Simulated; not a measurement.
For chalcopyrite ZnSiP₂, BLYP (plane waves, PAW) gives:

lattice parameter a: 5.505 Å
c axis length: 10.701 Å
bulk modulus B0: 72.3 GPa
cohesive energy: 2.98 eV/atom
band gap: 1.63 eV

What does r²SCAN (plane waves, PAW) give for the same quantities?


- lattice constant a: 5.377 Å (decreases by 2.3 %)
- lattice parameter c: 10.468 Å (falls by 2.2 %)
- bulk modulus: 93.6 GPa (grows by 29 %)
- cohesive energy: 3.63 eV/atom (increases by 0.65 eV/atom)
- band gap: 1.56 eV (decreases by 0.07 eV)

For comparison: lattice constant a 5.399 Å (measured, 293 K, no zero-point or thermal correction; as tabulated in Martinez et al. (2015), arXiv:1506.05371); lattice parameter c 10.450 Å (measured, 293 K, no zero-point or thermal correction; as tabulated in Martinez et al. (2015), arXiv:1506.05371); band gap 2.1 eV (measured, temperature not stated, not corrected to a static lattice, single crystal, optical, our sources range from 2.07 to 2.30; as tabulated in Martinez et al. (2015), arXiv:1506.05371).

Changes are worked out from the printed values.

Unless a cell is named, each level is at its own relaxed cell (BLYP 20.27, r²SCAN 18.92 Å³/atom).

Density-functional gaps are differences of (generalised) Kohn–Sham levels.

The program's density-functional and Hartree–Fock values are scalar-relativistic unless marked +SOC, with PAW data made under PBE.
